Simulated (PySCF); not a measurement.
PySCF input (M06-L/def2-TZVPD):

```python
from pyscf import gto, scf, dft

mol = gto.M(
    atom='''
    C    -0.18331015    0.82218101   -0.00200557
    C     0.95939345    1.42913572   -0.00491648
    Cl   -0.32505073   -0.94519596    0.00290529
    H    -1.15024766    1.30588412   -0.00222400
    H     2.01961031    1.25454689   -0.00563361
    ''',
    basis='def2-tzvpd',
    charge=0,
    spin=1,
    verbose=4,
)

mf = dft.UKS(mol, xc='m06l').density_fit(auxbasis='def2-universal-jkfit')
mf.grids.level = 4
mf.conv_tol = 1e-9
mf.max_cycle = 100
mf.max_memory = 1500
mf.kernel()
if not mf.converged:
    mf = mf.newton()
    mf.kernel(mf.make_rdm1())
for _ in range(2):
    mo, _, stable, _ = mf.stability(return_status=True)
    if stable:
        break
    mf.kernel(mf.make_rdm1(mo, mf.mo_occ))
mf.analyze()
```

Output:

```
PySCF version 2.14.0

[INPUT] verbose = 4
[INPUT] num. atoms = 5
[INPUT] num. electrons = 31
[INPUT] charge = 0
[INPUT] spin (= nelec alpha-beta = 2S) = 1
[INPUT] symmetry False subgroup None
[INPUT] Mole.unit = angstrom
[INPUT] Symbol           X                Y                Z      unit          X                Y                Z       unit  Magmom
[INPUT]  1 C     -0.183310150000   0.822181010000  -0.002005570000 AA   -0.346405979353   1.553696933718  -0.003789978024 Bohr   0.0
[INPUT]  2 C      0.959393450000   1.429135720000  -0.004916480000 AA    1.812990866202   2.700675105633  -0.009290800697 Bohr   0.0
[INPUT]  3 Cl    -0.325050730000  -0.945195960000   0.002905290000 AA   -0.614256856290  -1.786161498445   0.005490202412 Bohr   0.0
[INPUT]  4 H     -1.150247660000   1.305884120000  -0.002224000000 AA   -2.173653052822   2.467763337219  -0.004202750901 Bohr   0.0
[INPUT]  5 H      2.019610310000   1.254546890000  -0.005633610000 AA    3.816510364248   2.370750032525  -0.010645979993 Bohr   0.0

nuclear repulsion = 80.6859881366425
number of shells = 52
number of NR pGTOs = 198
number of NR cGTOs = 138
basis = def2-tzvpd
ecp = {}

******** <class 'pyscf.df.df_jk.DFUKS'> ********
method = DFUKS
initial guess = minao
damping factor = 0
level_shift factor = 0
DIIS = <class 'pyscf.scf.diis.CDIIS'>
diis_start_cycle = 1
diis_space = 8
diis_damp = 0
SCF conv_tol = 1e-09
SCF conv_tol_grad = None
SCF max_cycles = 100
direct_scf = False
number electrons alpha = 16  beta = 15
XC library pyscf.dft.libxc version 7.1.2
    S. Lehtola, C. Steigemann, M. J. T. Oliveira, and M. A. L. Marques,  SoftwareX 7, 1–5 (2018)
XC functionals = m06l
    Y. Zhao and D. G. Truhlar,  J. Chem. Phys. 125, 194101 (2006)
    Y. Zhao and D. G. Truhlar,  J. Chem. Phys. 125, 194101 (2006)
    Y. Zhao and D. G. Truhlar,  Theor. Chem. Acc. 120, 215 (2008)
radial grids:
    Treutler-Ahlrichs [JCP 102, 346 (1995); DOI:10.1063/1.469408] (M4) radial grids

becke partition: Becke, JCP 88, 2547 (1988); DOI:10.1063/1.454033
pruning grids: <function nwchem_prune>
grids dens level: 4
symmetrized grids: False
atomic radii adjust function: <function treutler_atomic_radii_adjust>
small_rho_cutoff = 0
Set gradient conv threshold to 3.16228e-05
tot grids = 117328
init E= -537.718901564574
  alpha nocc = 16  HOMO = -0.235377017160101  LUMO = -0.0715372709853597
  beta  nocc = 15  HOMO = -0.301967492941291  LUMO = -0.235377017160104

WARN: HOMO -0.235377017160101 >= LUMO -0.235377017160104

[...]
  beta  nocc = 15  HOMO = -0.244271687942604  LUMO = -0.119012815404894
  HOMO = -0.237840375274  LUMO = -0.119012815405  gap/eV = 3.23346
Extra cycle  E= -537.527482954761  delta_E= -9.32e-12  |g|= 4.73e-06  |ddm|= 3.56e-05
converged SCF energy = -537.527482954761  <S^2> = 0.76148715  2S+1 = 2.0114544
uhf_internal: lowest eigs of H = [0.19818283 0.22415636 0.42989925]
<class 'pyscf.df.df_jk.DFUKS'> wavefunction is stable in the internal stability analysis
**** SCF Summaries ****
Total Energy =                        -537.527482954760558
Nuclear Repulsion Energy =              80.685988136642450
One-electron Energy =                 -898.944573727630427
Two-electron Energy =                  280.731102636227433
Two-electron Coulomb Energy =          320.525218158802090
DFT Exchange-Correlation Energy =      -39.794115522574636
HOMO-LUMO gap [eV] =                     3.233462601417453
**** MO energy ****
                             alpha | beta                alpha | beta
MO #1   energy= -101.181799890908  | -101.180623633006  occ= 1 | 1
MO #2   energy= -10.1203466390796  | -10.1216150334534  occ= 1 | 1
MO #3   energy= -10.0913584269489  | -10.0769694833721  occ= 1 | 1
MO #4   energy= -9.4105211756304   | -9.41000843699206  occ= 1 | 1
MO #5   energy= -7.1203932566537   | -7.11813263929292  occ= 1 | 1
MO #6   energy= -7.10952756043639  | -7.10899465703989  occ= 1 | 1
MO #7   energy= -7.10912781852436  | -7.10831177322276  occ= 1 | 1
MO #8   energy= -0.836538524747944 | -0.829152628605136 occ= 1 | 1
MO #9   energy= -0.725614379349608 | -0.702293454134058 occ= 1 | 1
MO #10  energy= -0.558097894615482 | -0.538990259499499 occ= 1 | 1
MO #11  energy= -0.447038758115301 | -0.437868043835172 occ= 1 | 1
MO #12  energy= -0.430480372085289 | -0.412913450464108 occ= 1 | 1
MO #13  energy= -0.342223416307451 | -0.338605346288926 occ= 1 | 1
MO #14  energy= -0.289835440943779 | -0.28543966561541  occ= 1 | 1
MO #15  energy= -0.256214538415381 | -0.244271687942604 occ= 1 | 1
MO #16  energy= -0.237840375274167 | -0.119012815404894 occ= 1 | 0
MO #17  energy= -0.0403583590456584 | -0.0324788290015405 occ= 0 | 0
MO #18  energy= 0.00188086188412218 | 0.0108564036024191 occ= 0 | 0
MO #19  energy= 0.0165668558753406 | 0.0245806386137815 occ= 0 | 0
MO #20  energy= 0.0218282903979306 | 0.0288555230046239 occ= 0 | 0
MO #21  energy= 0.0433194257835601 | 0.0517612091542391 occ= 0 | 0
MO #22  energy= 0.0506445469489864 | 0.0578652242693802 occ= 0 | 0
MO #23  energy= 0.0663164213461578 | 0.0715397374911851 occ= 0 | 0
MO #24  energy= 0.100986790334166  | 0.105000839539951  occ= 0 | 0
MO #25  energy= 0.106671569546109  | 0.133046256641131  occ= 0 | 0
MO #26  energy= 0.136727021277157  | 0.143040890343867  occ= 0 | 0
MO #27  energy= 0.160042050339865  | 0.158851618842781  occ= 0 | 0
MO #28  energy= 0.174697084734274  | 0.175070547835202  occ= 0 | 0
MO #29  energy= 0.175276761883971  | 0.177330738294743  occ= 0 | 0
MO #30  energy= 0.194048352943099  | 0.198702019868113  occ= 0 | 0
MO #31  energy= 0.210349826270142  | 0.211608504300108  occ= 0 | 0
MO #32  energy= 0.22100561159783   | 0.219134266009894  occ= 0 | 0
MO #33  energy= 0.231419946306497  | 0.231664644085146  occ= 0 | 0
MO #34  energy= 0.237947473952195  | 0.239663767178511  occ= 0 | 0
MO #35  energy= 0.243099031482753  | 0.24658983809705   occ= 0 | 0
MO #36  energy= 0.257588415710357  | 0.257507844128911  occ= 0 | 0
MO #37  energy= 0.265294570644471  | 0.263726626488946  occ= 0 | 0
MO #38  energy= 0.272365043417314  | 0.274444161054573  occ= 0 | 0
MO #39  energy= 0.280140680970042  | 0.282584562066484  occ= 0 | 0
MO #40  energy= 0.29934255199616   | 0.305527443904904  occ= 0 | 0
MO #41  energy= 0.313014588517242  | 0.324750925410044  occ= 0 | 0
MO #42  energy= 0.338789988807139  | 0.344236690796673  occ= 0 | 0
MO #43  energy= 0.345631204142674  | 0.349652196016204  occ= 0 | 0
MO #44  energy= 0.355420601965391  | 0.354474484845893  occ= 0 | 0
MO #45  energy= 0.373833982753626  | 0.3763483484659    occ= 0 | 0
MO #46  energy= 0.386421410017835  | 0.395968267635549  occ= 0 | 0
MO #47  energy= 0.392406095037198  | 0.404219238914914  occ= 0 | 0
MO #48  energy= 0.423190719681926  | 0.425615634998411  occ= 0 | 0
MO #49  energy= 0.456315623711339  | 0.460744941071488  occ= 0 | 0
MO #50  energy= 0.468290930787733  | 0.475909019760096  occ= 0 | 0
MO #51  energy= 0.489425669636668  | 0.502798036986244  occ= 0 | 0
MO #52  energy= 0.509039526251614  | 0.525368493618973  occ= 0 | 0
MO #53  energy= 0.536688779730557  | 0.537844691406672  occ= 0 | 0
MO #54  energy= 0.56558579265898   | 0.56860628925825   occ= 0 | 0
MO #55  energy= 0.582059495886441  | 0.586789737507488  occ= 0 | 0
MO #56  energy= 0.586255289214217  | 0.587520697740092  occ= 0 | 0
MO #57  energy= 0.619038304669486  | 0.623636945187992  occ= 0 | 0
MO #58  energy= 0.626506007438985  | 0.635196618792464  occ= 0 | 0
MO #59  energy= 0.641389890893018  | 0.648057996552292  occ= 0 | 0
MO #60  energy= 0.675580010493347  | 0.674447111733238  occ= 0 | 0
MO #61  energy= 0.676472343336539  | 0.676974868049217  occ= 0 | 0
MO #62  energy= 0.684742216993649  | 0.688811781634053  occ= 0 | 0
MO #63  energy= 0.692909419447621  | 0.697018640406982  occ= 0 | 0
MO #64  energy= 0.750336221596538  | 0.753387956196147  occ= 0 | 0
MO #65  energy= 0.757689915721642  | 0.767030502671394  occ= 0 | 0
MO #66  energy= 0.774935771054514  | 0.779356955771472  occ= 0 | 0
MO #67  energy= 0.7767081811755    | 0.796782257994907  occ= 0 | 0
MO #68  energy= 0.84797534767069   | 0.871209324911658  occ= 0 | 0
MO #69  energy= 0.866735959775467  | 0.87673168298185   occ= 0 | 0
MO #70  energy= 1.02437005765872   | 1.04031564288927   occ= 0 | 0
MO #71  energy= 1.04256914410459   | 1.04448154437179   occ= 0 | 0
MO #72  energy= 1.12398966377124   | 1.12286737791562   occ= 0 | 0
MO #73  energy= 1.13523629304431   | 1.15171828100845   occ= 0 | 0
MO #74  energy= 1.15731517550824   | 1.16619289846698   occ= 0 | 0
MO #75  energy= 1.30116093819474   | 1.31515253488394   occ= 0 | 0
MO #76  energy= 1.40934899410794   | 1.41222944549864   occ= 0 | 0
MO #77  energy= 1.45149229694836   | 1.45081850331437   occ= 0 | 0
MO #78  energy= 1.51152213241232   | 1.51926736422515   occ= 0 | 0
MO #79  energy= 1.68152966994482   | 1.69149087604332   occ= 0 | 0
MO #80  energy= 1.75078039246121   | 1.77335447134767   occ= 0 | 0
MO #81  energy= 1.77809427147648   | 1.78654115821619   occ= 0 | 0
MO #82  energy= 1.81434951739031   | 1.81475362244119   occ= 0 | 0
MO #83  energy= 1.81544448040735   | 1.81886654919      occ= 0 | 0
MO #84  energy= 1.84784227890141   | 1.85946959902665   occ= 0 | 0
MO #85  energy= 1.89995065697914   | 1.90548163324697   occ= 0 | 0
MO #86  energy= 1.94125213871829   | 1.94194913799339   occ= 0 | 0
MO #87  energy= 1.97415012767283   | 1.97583726085017   occ= 0 | 0
MO #88  energy= 1.98101418898213   | 1.98354281315861   occ= 0 | 0
MO #89  energy= 1.98359318626351   | 1.9838260056987    occ= 0 | 0
MO #90  energy= 2.02466674491399   | 2.02745345890346   occ= 0 | 0
MO #91  energy= 2.05266824975773   | 2.04490116755975   occ= 0 | 0
MO #92  energy= 2.05520865112136   | 2.06038080774493   occ= 0 | 0
MO #93  energy= 2.09094000455808   | 2.09539811560519   occ= 0 | 0
MO #94  energy= 2.12078672737843   | 2.12070932800717   occ= 0 | 0
MO #95  energy= 2.1381655324146    | 2.13729329395522   occ= 0 | 0
MO #96  energy= 2.2209813377335    | 2.22102382561776   occ= 0 | 0
MO #97  energy= 2.22296121112241   | 2.22963836237239   occ= 0 | 0
MO #98  energy= 2.2707597280597    | 2.2680045246125    occ= 0 | 0
MO #99  energy= 2.28757686555823   | 2.29086092279285   occ= 0 | 0
MO #100 energy= 2.45514948262833   | 2.45298645582268   occ= 0 | 0
MO #101 energy= 2.48884382672258   | 2.48362218354493   occ= 0 | 0
MO #102 energy= 2.54680075385711   | 2.54421150297036   occ= 0 | 0
MO #103 energy= 2.58118880909265   | 2.58166610517176   occ= 0 | 0
MO #104 energy= 2.63065801107715   | 2.62868016218427   occ= 0 | 0
[...]
```

It need not be the lowest isomer of its formula.
